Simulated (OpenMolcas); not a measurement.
**RPBE/aug-cc-pVTZ run of SF2 (sulfur difluoride)**

Aim: the energy of SF2 (sulfur difluoride). 

The results are computed with OpenMolcas 26.06.

2 further runs of the same task are left out: 2 set aside as unsound or not needed.

### 1 The system as given

The species is SF2 (3 atoms), meant as a singlet with charge 0. SMILES: `FSF`. The coordinates come from a PBE0-D4/def2-TZVP relaxation.

Bond lengths: F1–S2 1.590 Å, S2–F3 1.590 Å. Angles: F1–S2–F3 98.6°.

### 2 A single-point energy at RPBE/aug-cc-pVTZ

File job.inp:

```
&GATEWAY
  BasLib=$CurrDir
  Coord
  3
  angstrom
  F        0.440140       1.116450       0.365400
  S       -0.601990       0.126530      -0.315250
  F        0.161840      -1.242970      -0.050150
  Basis=aug-cc-pVTZ
  Group=NoSym

&SEWARD
  GridInput
  Grid=UltraFine
  End of Grid

&SCF
  KSDFT=2
  1.0 GGA_X_RPBE
  1.0 GGA_C_PBE
  PrOrbitals=1 1
```

The basis set aug-cc-pVTZ is read from a file made from the Basis Set Exchange's data (not shown).

Launch:

```
export MOLCAS_MEM=1860
pymolcas job.inp > job.log
```

**Question.** What will come out? Wanted: total energy; dipole moment; HOMO energy; LUMO energy; HOMO–LUMO gap.

**Answer.** As computed:

At RPBE/aug-cc-pVTZ:

| quantity | value |
| --- | --- |
| total energy | -597.86444 Eh |
| dipole moment | 0.79 D |
| HOMO energy | -5.76 eV |
| LUMO energy | -2.79 eV |
| HOMO–LUMO gap | 2.97 eV |

**Reading.** The measured dipole moment is 1.05 D (NIST CCCBDB); the computed value is 0.26 D (24 %) too low.

**Sources of the measured values.**

NIST CCCBDB quotes, for the gas: dipole moment 1.05 D.

Time and hardware: the OpenMolcas run behind this (3 atoms in its input) took 43 s of wall time on one thread of Arm Neoverse V1. The host was shared with other jobs.
